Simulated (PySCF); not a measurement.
# 1,1-dichloro-2,2-difluoroethane (C2H2Cl2F2): electronic excitations at several levels of theory

How much do the electronic excitations of 1,1-dichloro-2,2-difluoroethane (C2H2Cl2F2) (`FC(F)C(Cl)Cl`) depend on the level of theory, and what does each level cost?

Programs: PySCF 2.14.0, with density-fitted response routines of our own. Each step states its level of theory. These are calculated values for one molecule in the gas phase, unless marked as measured. Atoms count from 0, in the outputs and in this text.

**The experiment to reproduce.**

NIST CCCBDB Release 22 (SRD 101), experimental polarizabilities reports, for the gas: polarisability 8.401 Å³.

The runs below are set against these values where they give the same quantity.

## 1. Starting geometry

8 atoms, charge 0, multiplicity 1; geometry from: MMFF94s.

Bonds of the start (Å): F0–C1 1.36, C1–F2 1.36, C1–C3 1.52, C3–Cl4 1.79, C3–Cl5 1.79, C1–H6 1.09, C3–H7 1.09.

## 2. Optimising the geometry at PBE0-D3(BJ)/def2-SVP

The job: settings as JSON, then the geometry in Å.

```
{"job": {"xc": "PBE0", "basis": "def2-SVP", "d3": "d3bj", "grid": 1, "kind": "geom"}, "charge": 0, "multiplicity": 1}
F     -1.254102     1.118812     0.513193
C     -0.774961     0.072844    -0.205486
F     -1.496531    -1.018912     0.164658
C      0.708760    -0.162626     0.053088
Cl     1.698167     1.161351    -0.622815
Cl     1.069737    -0.342003     1.792977
H     -0.978655     0.260145    -1.264047
H      1.027584    -1.089613    -0.431568
```

What it wrote:

```text
step   0  E = -1196.41451335  max force = 0.018573
step   1  E = -1196.41323860  max force = 0.020862
step   2  E = -1196.41576077  max force = 0.009960
step   3  E = -1196.41618792  max force = 0.003943
step   4  E = -1196.41633947  max force = 0.001570
step   5  E = -1196.41639152  max force = 0.001854
step   6  E = -1196.41644096  max force = 0.001127
step   7  E = -1196.41644567  max force = 0.000333
optimisation converged
```

It took 30 s on 1 thread, shared host.

Relaxation path: (the energy doesn't fall at every step)

```csv
step,energy from step 0 (eV),largest force component (eV/Å)
0,0.0000,0.9551
1,0.0347,1.0728
2,-0.0339,0.5122
3,-0.0456,0.2028
4,-0.0497,0.0807
5,-0.0511,0.0953
6,-0.0525,0.0580
7,-0.0526,0.0171
```

Distances of close pairs at the start and the end, largest changes first:

```csv
bond,before (Å),after (Å),change (Å)
C3–Cl5,1.786,1.764,-0.022
F0–C1,1.357,1.338,-0.019
C1–F2,1.360,1.344,-0.016
C3–Cl4,1.786,1.771,-0.015
C1–H6,1.094,1.105,+0.011
C3–H7,1.094,1.098,+0.004
C1–C3,1.524,1.525,+0.001
```

The final coordinates are the input of the step that follows.

```csv
at the end point,value
point group (found at 0.08 Å tolerance),C1
"rotational constants (GHz, main isotopes)","2.694, 1.916, 1.378"
dipole moment (D),2.06
```

## 3. Ultraviolet spectrum: CAM-B3LYP/def2-SVPD

The job: settings as JSON, then the geometry in Å.

```
{"job": {"kind": "uv", "xc": "CAM-B3LYP", "basis": "def2-SVPD", "ip": true}, "charge": 0, "multiplicity": 1}
F     -1.661751    -0.415063    -0.280293
C     -0.356748    -0.430106    -0.573570
F      0.078367    -1.701414    -0.543604
C      0.441588     0.387741     0.436563
Cl     0.029705     2.100357     0.254157
Cl     0.164971    -0.198125     2.077561
H     -0.207464    -0.020004    -1.588600
H      1.511348     0.276626     0.217793
```

With the program's defaults for keys left out, this is: TDDFT CAM-B3LYP/def2-SVPD, vertical, gas phase, core orbitals frozen in the response.

What it wrote:

```text
coarse grid: 8832 points
cycle   1  E = -1196.6945248601  dE =  8.836e-01  |g| = 8.109e-01  |ddm| = 3.355e+00
cycle   2  E = -1196.6021602164  dE =  9.236e-02  |g| = 1.117e+00  |ddm| = 1.886e+00
cycle   3  E = -1196.8348968726  dE = -2.327e-01  |g| = 4.926e-02  |ddm| = 1.046e+00
cycle   4  E = -1196.8353553167  dE = -4.584e-04  |g| = 2.377e-02  |ddm| = 8.302e-02
cycle   5  E = -1196.8354802166  dE = -1.249e-04  |g| = 4.127e-03  |ddm| = 4.029e-02
cycle   6  E = -1196.8354853526  dE = -5.136e-06  |g| = 1.576e-03  |ddm| = 8.907e-03
final grid: 79864 points
cycle   7  E = -1196.9662255419  dE = -1.787e-05  |g| = 3.810e-03  |ddm| = 3.272e-02
cycle   8  E = -1196.9662242183  dE =  1.324e-06  |g| = 4.718e-03  |ddm| = 8.424e-03
cycle   9  E = -1196.9662284477  dE = -4.229e-06  |g| = 2.665e-04  |ddm| = 4.446e-03
cycle  10  E = -1196.9662284637  dE = -1.601e-08  |g| = 8.131e-05  |ddm| = 5.378e-04
cycle  11  E = -1196.9662284655  dE = -1.828e-09  |g| = 1.972e-05  |ddm| = 1.587e-04
cycle  12  E = -1196.9662284656  dE = -1.028e-10  |g| = 7.094e-06  |ddm| = 3.435e-05
converged SCF energy = -1196.9662284656

Static polarisability (au): isotropic 54.774, principal 46.500 54.315 63.507

Singlet excitations
state   eV       nm        f      main configurations
  1   7.1311    173.9   0.00122   H->L 0.79
  2   7.2492    171.0   0.02134   H-1->L 0.76
  3   7.4426    166.6   0.00024   H-2->L 0.57, H->L+1 0.21, H->L+2 0.09
  4   7.6660    161.7   0.00568   H-3->L 0.44, H-1->L+1 0.28, H-1->L+2 0.13
  5   8.2310    150.6   0.00658   H->L+1 0.43, H-2->L 0.32
  6   8.3583    148.3   0.00170   H-3->L 0.46, H-1->L+1 0.33
  7   8.6462    143.4   0.03308   H->L+2 0.49, H-2->L+2 0.12, H-1->L+2 0.10
  8   8.7139    142.3   0.00231   H-2->L+1 0.52, H-2->L+2 0.11, H-1->L+2 0.09
  9   8.7330    142.0   0.02438   H-1->L+2 0.41, H->L+2 0.16, H-1->L+1 0.10
 10   9.0563    136.9   0.18977   H-3->L+1 0.70

Triplet excitations (Tamm-Dancoff, eV): 6.4352 6.4677 6.6678 6.8607
Vertical ionisation energy (delta-SCF) = 11.6784 eV
```

Wall time 2.1 min (1 thread, shared host).

The orbitals next to the gap, with their largest atomic shares:

```csv
orbital,eV,atoms
HOMO−3,-11.33,"Cl4 45 %, Cl5 30 %, C3 14 %"
HOMO−2,-11.18,"Cl4 52 %, Cl5 35 %, C3 9 %"
HOMO−1,-10.64,"Cl5 54 %, Cl4 39 %"
HOMO,-10.62,"Cl5 47 %, Cl4 27 %, C3 12 %"
LUMO,0.53,"Cl4 41 %, Cl5 27 %, C3 22 %"
LUMO+1,0.90,"Cl5 28 %, C3 16 %, C1 15 %"
LUMO+2,1.18,"Cl4 36 %, Cl5 23 %, C3 15 %"
```

With each of the 10 states as a Gaussian band of 0.4 eV half-width at 1/e, the curve within the window shown has maxima at 171 nm (ε 1,000), 138 nm (ε 8,800) L/(mol cm). Beyond the last state computed it falls off for lack of states. The curve at chosen wavelengths:

nm, ε (L/mol/cm) and a bar:
```
      133       4530 ###############
      135       6959 ########################
      138       8837 ##############################
      140       8313 ############################
      142       6838 #######################
      144       5090 #################
      147       2878 ##########
      149       1863 ######
      151       1184 ####
      154        634 ##
      156        479 #
      158        436 #
      160        474 #
      163        630 ##
      165        765 ##
      167        891 ###
      169        977 ###
      172        986 ###
      174        905 ###
      176        773 ##
      179        536 ##
      181        387 #
      183        262 #
      185        168 
      188         78 
      190         44
```

Further results of this job:

```csv
property,computed,measured
dipole moment (D),2.14,–
polarisability (Å³),8.12,8.40
HOMO–LUMO gap (eV),11.15,–
−ε(HOMO) (eV),10.62,–
```

Measured: gas; NIST CCCBDB Release 22 (SRD 101), experimental polarizabilities.

## 4. Ultraviolet spectrum: wB97X-D/def2-SVPD

The job, as its differences from that of step 3:

```diff
@@ -1,2 +1,2 @@
-{"job": {"kind": "uv", "xc": "CAM-B3LYP", "basis": "def2-SVPD", "ip": true}, "charge": 0, "multiplicity": 1}
+{"job": {"kind": "uv", "xc": "wB97X-D", "basis": "def2-SVPD", "ip": true}, "charge": 0, "multiplicity": 1}
 F     -1.661751    -0.415063    -0.280293
```

Level: TDDFT wB97X-D/def2-SVPD, vertical, gas phase, core orbitals frozen in the response.

What it wrote:

```text
coarse grid: 8832 points
cycle   1  E = -1196.6459348178  dE =  8.998e-01  |g| = 8.355e-01  |ddm| = 3.342e+00
cycle   2  E = -1196.5947282704  dE =  5.121e-02  |g| = 1.044e+00  |ddm| = 1.939e+00
cycle   3  E = -1196.7994865101  dE = -2.048e-01  |g| = 4.859e-02  |ddm| = 1.037e+00
cycle   4  E = -1196.7999980567  dE = -5.115e-04  |g| = 2.124e-02  |ddm| = 9.381e-02
cycle   5  E = -1196.8001074966  dE = -1.094e-04  |g| = 4.066e-03  |ddm| = 4.103e-02
cycle   6  E = -1196.8001136180  dE = -6.121e-06  |g| = 1.549e-03  |ddm| = 1.025e-02
final grid: 79864 points
cycle   7  E = -1196.9390301336  dE = -8.698e-05  |g| = 8.015e-03  |ddm| = 1.188e-01
cycle   8  E = -1196.9390299888  dE =  1.447e-07  |g| = 8.730e-03  |ddm| = 2.313e-02
cycle   9  E = -1196.9390423965  dE = -1.241e-05  |g| = 5.989e-04  |ddm| = 6.797e-03
cycle  10  E = -1196.9390424949  dE = -9.843e-08  |g| = 2.910e-04  |ddm| = 1.861e-03
cycle  11  E = -1196.9390425172  dE = -2.228e-08  |g| = 4.954e-05  |ddm| = 7.411e-04
cycle  12  E = -1196.9390425180  dE = -7.349e-10  |g| = 1.869e-05  |ddm| = 1.274e-04
converged SCF energy = -1196.9390425180

Static polarisability (au): isotropic 54.418, principal 46.164 53.978 63.111

Singlet excitations
state   eV       nm        f      main configurations
  1   7.1511    173.4   0.00104   H->L 0.86
  2   7.2995    169.9   0.02269   H-1->L 0.82, H-3->L+1 0.08
  3   7.4923    165.5   0.00018   H-2->L 0.60, H->L+1 0.31
  4   7.7183    160.6   0.00560   H-3->L 0.46, H-1->L+1 0.41
  5   8.2341    150.6   0.00387   H->L+1 0.53, H-2->L 0.33
  6   8.3644    148.2   0.00249   H-3->L 0.47, H-1->L+1 0.41
  7   8.7140    142.3   0.00581   H-2->L+1 0.76
  8   8.9372    138.7   0.03864   H->L+2 0.66, H-1->L+2 0.08
  9   8.9938    137.9   0.00261   H-1->L+2 0.43, H-3->L+1 0.24, H->L+2 0.09
 10   9.1320    135.8   0.22117   H-3->L+1 0.50, H-1->L+2 0.26

Triplet excitations (Tamm-Dancoff, eV): 6.5220 6.5360 6.7550 6.9458
Vertical ionisation energy (delta-SCF) = 11.6119 eV
```

It took 1.8 min on 1 thread, shared host.

Key values: HOMO -11.11 eV, LUMO 1.25 eV; lowest singlet 7.15 eV.

## 5. TDDFT and polarisability: LC-wPBE/def2-SVPD

The job, as its differences from that of step 4:

```diff
@@ -1,2 +1,2 @@
-{"job": {"kind": "uv", "xc": "wB97X-D", "basis": "def2-SVPD", "ip": true}, "charge": 0, "multiplicity": 1}
+{"job": {"kind": "uv", "xc": "LC-wPBE", "basis": "def2-SVPD", "ip": true}, "charge": 0, "multiplicity": 1}
 F     -1.661751    -0.415063    -0.280293
```

Method: TDDFT LC-wPBE/def2-SVPD, vertical, gas phase, core orbitals frozen in the response.

What it wrote:

```text
coarse grid: 8832 points
cycle   1  E = -1196.2540456556  dE =  9.816e-01  |g| = 9.007e-01  |ddm| = 3.361e+00
cycle   2  E = -1196.2422911793  dE =  1.175e-02  |g| = 1.028e+00  |ddm| = 1.963e+00
cycle   3  E = -1196.4379671757  dE = -1.957e-01  |g| = 5.984e-02  |ddm| = 1.014e+00
cycle   4  E = -1196.4388142678  dE = -8.471e-04  |g| = 2.688e-02  |ddm| = 1.154e-01
cycle   5  E = -1196.4390119812  dE = -1.977e-04  |g| = 7.185e-03  |ddm| = 5.364e-02
cycle   6  E = -1196.4390294466  dE = -1.747e-05  |g| = 2.426e-03  |ddm| = 1.867e-02
cycle   7  E = -1196.4390320890  dE = -2.642e-06  |g| = 7.941e-04  |ddm| = 6.593e-03
final grid: 79864 points
cycle   8  E = -1196.6208499163  dE = -2.781e-05  |g| = 1.097e-02  |ddm| = 4.224e-02
cycle   9  E = -1196.6208476169  dE =  2.299e-06  |g| = 1.199e-02  |ddm| = 1.502e-02
cycle  10  E = -1196.6208686917  dE = -2.107e-05  |g| = 2.676e-04  |ddm| = 7.576e-03
cycle  11  E = -1196.6208687096  dE = -1.792e-08  |g| = 1.551e-04  |ddm| = 6.063e-04
cycle  12  E = -1196.6208687157  dE = -6.108e-09  |g| = 3.360e-05  |ddm| = 2.553e-04
cycle  13  E = -1196.6208687160  dE = -3.429e-10  |g| = 1.051e-05  |ddm| = 6.951e-05
converged SCF energy = -1196.6208687160

Static polarisability (au): isotropic 53.513, principal 45.653 53.123 61.763

Singlet excitations
state   eV       nm        f      main configurations
  1   7.3687    168.3   0.00044   H->L 0.70
  2   7.4912    165.5   0.01371   H-1->L 0.67
  3   7.6318    162.5   0.00030   H-2->L 0.48, H->L+1 0.21, H->L+2 0.08
  4   7.8621    157.7   0.00358   H-3->L 0.41, H-1->L+1 0.24, H-1->L+2 0.10
  5   8.8734    139.7   0.00619   H->L+1 0.35, H-2->L 0.30
  6   8.9974    137.8   0.00613   H-3->L 0.39, H-1->L+1 0.28
  7   9.3305    132.9   0.03020   H->L+2 0.26, H-2->L+1 0.21, H-2->L+2 0.21
  8   9.3735    132.3   0.02107   H-2->L+1 0.24, H->L+2 0.21, H->L+1 0.15
  9   9.4723    130.9   0.00537   H-1->L+2 0.37, H-1->L+1 0.12, H-1->L+3 0.11
 10   9.7019    127.8   0.29548   H-3->L+1 0.48

Triplet excitations (Tamm-Dancoff, eV): 6.5872 6.5979 6.7674 6.9674
Vertical ionisation energy (delta-SCF) = 11.9723 eV
```

Run time: 2.4 min. Hardware: 1 thread, shared host.

In short: HOMO -12.04 eV, LUMO 1.73 eV; lowest singlet 7.37 eV.

## 6. TDDFT and polarisability: PBE0/6-31G*

The job, as its differences from that of step 5:

```diff
@@ -1,2 +1,2 @@
-{"job": {"kind": "uv", "xc": "LC-wPBE", "basis": "def2-SVPD", "ip": true}, "charge": 0, "multiplicity": 1}
+{"job": {"kind": "uv", "xc": "PBE0", "basis": "6-31G*"}, "charge": 0, "multiplicity": 1}
 F     -1.661751    -0.415063    -0.280293
```

Level: TDDFT PBE0/6-31G*, vertical, gas phase, core orbitals frozen in the response.

What it wrote:

```text
coarse grid: 8832 points
cycle   1  E = -1196.7788460499  dE =  8.454e-01  |g| = 7.618e-01  |ddm| = 2.839e+00
cycle   2  E = -1196.6201083706  dE =  1.587e-01  |g| = 1.216e+00  |ddm| = 1.499e+00
cycle   3  E = -1196.8910334514  dE = -2.709e-01  |g| = 5.091e-02  |ddm| = 9.432e-01
cycle   4  E = -1196.8914069024  dE = -3.735e-04  |g| = 3.407e-02  |ddm| = 7.733e-02
cycle   5  E = -1196.8916707275  dE = -2.638e-04  |g| = 6.589e-03  |ddm| = 3.427e-02
cycle   6  E = -1196.8916812744  dE = -1.055e-05  |g| = 1.128e-03  |ddm| = 9.296e-03
cycle   7  E = -1196.8916815944  dE = -3.200e-07  |g| = 2.657e-04  |ddm| = 1.704e-03
final grid: 79864 points
cycle   8  E = -1196.8650787655  dE = -1.597e-05  |g| = 6.543e-03  |ddm| = 1.496e-02
cycle   9  E = -1196.8650694198  dE =  9.346e-06  |g| = 9.690e-03  |ddm| = 1.241e-02
cycle  10  E = -1196.8650877045  dE = -1.828e-05  |g| = 5.553e-04  |ddm| = 7.392e-03
cycle  11  E = -1196.8650877848  dE = -8.028e-08  |g| = 1.653e-04  |ddm| = 9.292e-04
cycle  12  E = -1196.8650877908  dE = -6.065e-09  |g| = 5.693e-05  |ddm| = 1.804e-04
cycle  13  E = -1196.8650877914  dE = -6.123e-10  |g| = 9.805e-06  |ddm| = 5.060e-05
converged SCF energy = -1196.8650877914

Static polarisability (au): isotropic 40.782, principal 30.904 40.216 51.226

Singlet excitations
state   eV       nm        f      main configurations
  1   7.0592    175.6   0.00025   H->L 0.97
  2   7.2767    170.4   0.02488   H-1->L 0.92
  3   7.5416    164.4   0.00007   H-2->L 0.81, H->L+1 0.18
  4   7.8030    158.9   0.00182   H-3->L 0.73, H-1->L+1 0.25
  5   7.9953    155.1   0.00210   H->L+1 0.81, H-2->L 0.18
  6   8.1281    152.5   0.00266   H-1->L+1 0.73, H-3->L 0.25
  7   8.5678    144.7   0.00025   H-2->L+1 0.95
  8   8.9386    138.7   0.05518   H-4->L 0.50, H-3->L+1 0.44
  9   9.0468    137.0   0.11155   H-3->L+1 0.45, H-4->L 0.45
 10   9.6915    127.9   0.02869   H-4->L+1 0.97

Triplet excitations (Tamm-Dancoff, eV): 6.3761 6.3795 6.6706 6.8716
```

Run time: 7.8 s. Hardware: 1 thread, shared host.

This run: HOMO -8.96 eV, LUMO -0.19 eV; lowest singlet 7.06 eV.

## 7. Excited states and response: PBE0/def2-SVP

The job, as its differences from that of step 6:

```diff
@@ -1,2 +1,2 @@
-{"job": {"kind": "uv", "xc": "PBE0", "basis": "6-31G*"}, "charge": 0, "multiplicity": 1}
+{"job": {"kind": "uv", "xc": "PBE0", "basis": "def2-SVP"}, "charge": 0, "multiplicity": 1}
 F     -1.661751    -0.415063    -0.280293
```

With the program's defaults for keys left out, this is: TDDFT PBE0/def2-SVP, vertical, gas phase, core orbitals frozen in the response.

What it wrote:

```text
coarse grid: 8832 points
cycle   1  E = -1196.1699654007  dE =  7.861e-01  |g| = 7.663e-01  |ddm| = 2.953e+00
cycle   2  E = -1196.0055124508  dE =  1.645e-01  |g| = 1.218e+00  |ddm| = 1.588e+00
cycle   3  E = -1196.2831501794  dE = -2.776e-01  |g| = 5.764e-02  |ddm| = 1.009e+00
cycle   4  E = -1196.2835870709  dE = -4.369e-04  |g| = 3.817e-02  |ddm| = 8.055e-02
cycle   5  E = -1196.2839197600  dE = -3.327e-04  |g| = 6.637e-03  |ddm| = 3.885e-02
cycle   6  E = -1196.2839289159  dE = -9.156e-06  |g| = 1.202e-03  |ddm| = 8.656e-03
final grid: 79864 points
cycle   7  E = -1196.4100756042  dE = -1.813e-05  |g| = 5.571e-03  |ddm| = 1.734e-02
cycle   8  E = -1196.4100689180  dE =  6.686e-06  |g| = 8.029e-03  |ddm| = 1.125e-02
cycle   9  E = -1196.4100825488  dE = -1.363e-05  |g| = 6.957e-04  |ddm| = 6.797e-03
cycle  10  E = -1196.4100826558  dE = -1.070e-07  |g| = 1.429e-04  |ddm| = 9.200e-04
cycle  11  E = -1196.4100826601  dE = -4.284e-09  |g| = 5.111e-05  |ddm| = 1.683e-04
cycle  12  E = -1196.4100826606  dE = -4.895e-10  |g| = 1.355e-05  |ddm| = 5.024e-05
converged SCF energy = -1196.4100826606

Static polarisability (au): isotropic 39.136, principal 30.352 38.654 48.401

Singlet excitations
state   eV       nm        f      main configurations
  1   7.3803    168.0   0.00001   H->L 0.97
  2   7.6391    162.3   0.01959   H-1->L 0.87, H-3->L+1 0.09
  3   7.8247    158.5   0.00048   H-2->L 0.54, H->L+1 0.45
  4   8.0355    154.3   0.00137   H-1->L+1 0.62, H-3->L 0.35
  5   8.1474    152.2   0.00273   H->L+1 0.53, H-2->L 0.44
  6   8.3259    148.9   0.00246   H-3->L 0.64, H-1->L+1 0.34
  7   8.6806    142.8   0.00012   H-2->L+1 0.96
  8   9.1600    135.4   0.10901   H-3->L+1 0.80
  9   9.3735    132.3   0.03743   H->L+2 0.93
 10   9.4431    131.3   0.00377   H-4->L 0.54, H-1->L+2 0.41

Triplet excitations (Tamm-Dancoff, eV): 6.6681 6.6722 6.9157 7.1367
```

Wall time 8.4 s (1 thread, shared host).

In short: HOMO -8.87 eV, LUMO 0.27 eV; lowest singlet 7.38 eV.

## 8. Excited states and response: PBE0/def2-TZVP

The job, as its differences from that of step 7:

```diff
@@ -1,2 +1,2 @@
-{"job": {"kind": "uv", "xc": "PBE0", "basis": "def2-SVP"}, "charge": 0, "multiplicity": 1}
+{"job": {"kind": "uv", "xc": "PBE0", "basis": "def2-TZVP"}, "charge": 0, "multiplicity": 1}
 F     -1.661751    -0.415063    -0.280293
```

With the program's defaults for keys left out, this is: TDDFT PBE0/def2-TZVP, vertical, gas phase, core orbitals frozen in the response.

What it wrote:

```text
coarse grid: 8832 points
cycle   1  E = -1196.9569534724  dE =  8.259e-01  |g| = 7.446e-01  |ddm| = 2.248e+00
cycle   2  E = -1196.8000508640  dE =  1.569e-01  |g| = 1.223e+00  |ddm| = 1.027e+00
cycle   3  E = -1197.0553073926  dE = -2.553e-01  |g| = 6.309e-02  |ddm| = 6.230e-01
cycle   4  E = -1197.0557201993  dE = -4.128e-04  |g| = 4.538e-02  |ddm| = 6.909e-02
cycle   5  E = -1197.0561754164  dE = -4.552e-04  |g| = 8.161e-03  |ddm| = 3.060e-02
cycle   6  E = -1197.0561877915  dE = -1.238e-05  |g| = 2.264e-03  |ddm| = 7.376e-03
cycle   7  E = -1197.0561886423  dE = -8.508e-07  |g| = 3.929e-04  |ddm| = 1.991e-03
final grid: 79864 points
cycle   8  E = -1197.0602901180  dE = -5.839e-05  |g| = 5.394e-03  |ddm| = 3.207e-02
cycle   9  E = -1197.0602867434  dE =  3.375e-06  |g| = 6.464e-03  |ddm| = 7.373e-03
cycle  10  E = -1197.0602949262  dE = -8.183e-06  |g| = 1.437e-03  |ddm| = 4.251e-03
cycle  11  E = -1197.0602952924  dE = -3.662e-07  |g| = 1.678e-04  |ddm| = 9.848e-04
cycle  12  E = -1197.0602952972  dE = -4.801e-09  |g| = 7.677e-05  |ddm| = 1.799e-04
cycle  13  E = -1197.0602952983  dE = -1.108e-09  |g| = 1.921e-05  |ddm| = 5.179e-05
cycle  14  E = -1197.0602952984  dE = -6.276e-11  |g| = 4.126e-06  |ddm| = 1.465e-05
converged SCF energy = -1197.0602952984

Static polarisability (au): isotropic 48.991, principal 39.675 48.482 58.816

Singlet excitations
state   eV       nm        f      main configurations
  1   6.9911    177.3   0.00136   H->L 0.97
  2   7.2120    171.9   0.02755   H-1->L 0.91
  3   7.4703    166.0   0.00016   H-2->L 0.72, H->L+1 0.26
  4   7.7059    160.9   0.00666   H-3->L 0.60, H-1->L+1 0.36
  5   7.8873    157.2   0.00310   H->L+1 0.72, H-2->L 0.26
  6   8.0213    154.6   0.00106   H-1->L+1 0.61, H-3->L 0.38
  7   8.4546    146.6   0.00241   H-2->L+1 0.95
  8   8.8190    140.6   0.09519   H-3->L+1 0.84
  9   8.9940    137.9   0.02571   H->L+2 0.94
 10   9.0735    136.6   0.00775   H-4->L 0.68, H-1->L+2 0.27

Triplet excitations (Tamm-Dancoff, eV): 6.2955 6.3186 6.6005 6.7908
```

Run time: 25 s. Hardware: 1 thread, shared host.

Key values: HOMO -9.04 eV, LUMO -0.31 eV; lowest singlet 6.99 eV.

## 9. Comparing the runs: electronic excitations

Excitations and ground-state properties, with basis size and wall time:

```csv
run,lowest singlet (eV),brightest (eV),f,gap (eV),α (Å³),μ (D),functions,time
CAM-B3LYP/def2-SVPD,7.13,9.06,0.190,11.15,8.12,2.14,156,2.1 min
wB97X-D/def2-SVPD,7.15,9.13,0.221,12.36,8.06,2.12,156,1.8 min
LC-wPBE/def2-SVPD,7.37,9.70,0.295,13.77,7.93,2.15,156,2.4 min
PBE0/6-31G*,7.06,9.05,0.112,8.76,6.04,2.10,96,7.8 s
PBE0/def2-SVP,7.38,9.16,0.109,9.14,5.80,2.06,102,8.4 s
PBE0/def2-TZVP,6.99,8.82,0.095,8.73,7.26,2.03,210,25 s
```

Measured polarisability: 8.40 Å³ (gas; NIST CCCBDB Release 22 (SRD 101), experimental polarizabilities).

## 10. Outcome

| quantity | value |
| --- | --- |
| point group | C1 |
| rotational constants (main isotopes) | 2.69, 1.92, 1.38 GHz |
| lowest singlet (CAM-B3LYP/def2-SVPD) | 7.13 eV (174 nm), f = 0.001 |
| brightest single state of those computed | state 10, 9.06 eV, f = 0.190 |
| lowest triplet | 6.44 eV |
| vertical ionisation energy (ΔSCF) | 11.68 eV |
| range of the lowest singlet | 6.99 to 7.38 eV |

What this shows: Single values in the summary come from the first run of each kind that ended normally (CAM-B3LYP/def2-SVPD), which need not be the best level. The optimisation took 7 steps and gained 0.053 eV; among the close pairs (by a distance rule), C3–Cl5 changed most, from 1.786 to 1.764 Å. The lowest singlet, at 7.13 eV, is HOMO→LUMO 0.79 and is weak; of the 10 states computed, the strongest absorption comes from state 10 at 9.06 eV (the last computed, so partners may be missing). The lowest triplet lies 0.70 eV below the lowest singlet (triplets in Tamm-Dancoff, singlets in full TDDFT). ΔSCF puts the ionisation energy at 11.68 eV, 1.06 eV above −ε(HOMO). The polarisability is 3 % below the measured 8.40 Å³. The lowest singlet runs from 6.99 eV (PBE0/def2-TZVP) to 7.38 eV (PBE0/def2-SVP), while the orbital gap spans 8.73 to 13.77 eV. The lowest state need not be the same one in every run. For the measured polarisability, CAM-B3LYP/def2-SVPD misses least (0.28 Å³, 2.1 min) and PBE0/def2-SVP most (2.60 Å³, 8.4 s); the quickest, PBE0/6-31G*, misses by 2.36 Å³ in 7.8 s. One molecule ranks no method: errors cancel, and vibration and temperature are missing from all runs.
